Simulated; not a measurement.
Band gap of SnSe (Pnma, No. 62) at several levels of theory

The reference, 0.91 eV (measured, temperature not stated, not corrected to a static lattice, compiled measured gap; kind and temperature not stated; as tabulated in Kothakonda et al. (2022), arXiv:2208.02841), is not set against levels without spin–orbit coupling, whose effect on this gap isn't isolated by the levels below.

| level (code) | value (eV) | cell (Å³/atom) |
|---|---|---|
| LDA | 0.49 | 26.41 |
| PBE+SOC | [?] | 26.41 |
| PBEsol | 0.50 | 26.41 |
| PBE-D3(BJ) | 0.55 | 26.25 |
| r²SCAN | [?] | 26.41 |
| r²SCAN-D4 | 1.13 | 27.97 |
| r²SCAN+rVV10 | 0.99 | 27.18 |
| PBE0 | [?] | 26.41 |
| G0W0@PBEsol | 0.92 | 26.41 |

Task: Complete the blanks.

Result: 
- PBE+SOC, value (eV): 0.53 (indirect)
- r²SCAN, value (eV): 0.85
- PBE0, value (eV): 1.55

Computed values are for a static lattice. Levels without +SOC have no spin–orbit coupling; where heavier elements are present it shifts gaps, mostly down, and can invert bands.  PBE-D3(BJ), r²SCAN-D4, r²SCAN+rVV10: the gap is read on the k mesh or supercell of the run alone and can be too large. PBE-D3(BJ): a distance lies near a switch of the dispersion term, which can move the cell. G0W0@PBEsol: filled d or f shells below the valence bands can shift G0W0 gaps through exchange with them, which wasn't tested here. Values are at the measured cell; PBE-D3(BJ) at the level's own equilibrium cell; r²SCAN-D4 at the level's own relaxed cell; r²SCAN+rVV10 at the level's own relaxed cell. Cutoffs and k meshes differ between the levels. The program's density-functional and Hartree–Fock values are scalar-relativistic unless marked +SOC, with PAW data made under PBE.
